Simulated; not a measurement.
**Zinc-blende HgTe: properties by level of theory**

Reference values: lattice constant a 6.46 Å (measured, room temperature, not corrected to a static lattice; as tabulated in Cava et al. (2013), arXiv:1302.1059); bulk modulus 42.3 GPa (measured, temperature not stated, not corrected to a static lattice; as tabulated in Toher et al. (2017), arXiv:1611.05714).

```json
[
 {"level (code)": "PBE+SOC", "lattice parameter a (Å)": "6.629", "bulk modulus B0 (GPa)": "(withheld)", "band gap (eV)": "(withheld)"},
 {"level (code)": "LC-ωPBE", "lattice parameter a (Å)": "(withheld)", "bulk modulus B0 (GPa)": "54.7", "band gap (eV)": "(withheld)"},
 {"level (code)": "PBE0", "lattice parameter a (Å)": "(withheld)", "bulk modulus B0 (GPa)": "41.5", "band gap (eV)": "(withheld)"}
]
```

**Question.** Some entries are withheld; supply them.

**Answer.** 
- PBE+SOC, bulk modulus B0 (GPa): 34.7
- PBE+SOC, band gap (eV): 0.00
- LC-ωPBE, lattice parameter a (Å): 6.425
- LC-ωPBE, band gap (eV): 4.11
- PBE0, lattice parameter a (Å): 6.558
- PBE0, band gap (eV): 0.51

Differences from the reference values (errors of the level alone only where the reference is corrected to a static lattice):

```json
[
 {"level": "PBE+SOC", "lattice constant a (%)": "+2.62", "bulk modulus (%)": "-18.0"},
 {"level": "LC-ωPBE", "lattice constant a (%)": "-0.54", "bulk modulus (%)": "+29"},
 {"level": "PBE0", "lattice constant a (%)": "+1.52", "bulk modulus (%)": "-1.9"}
]
```

Nearest: lattice constant a, not ranked (reference at room or unstated temperature); bulk modulus, not ranked (reference at room or unstated temperature).

Computed values are for a static lattice. Levels without +SOC have no spin–orbit coupling; where heavier elements are present it shifts gaps, mostly down, and can invert bands. A gap of zero means that the bands touch or overlap; how far they overlap is not shown.  Band gaps are at the measured cell for PBE+SOC and PBE0, and at the level's own equilibrium cell for LC-ωPBE. Cutoffs and k meshes differ between the levels. The program's density-functional and Hartree–Fock values are scalar-relativistic unless marked +SOC, with PAW data made under PBE.

The program's density-functional and Hartree–Fock values are scalar-relativistic unless marked +SOC, with PAW data made under PBE.

Differences are worked out from the printed values.

Static lattice: no zero-point or thermal effects.
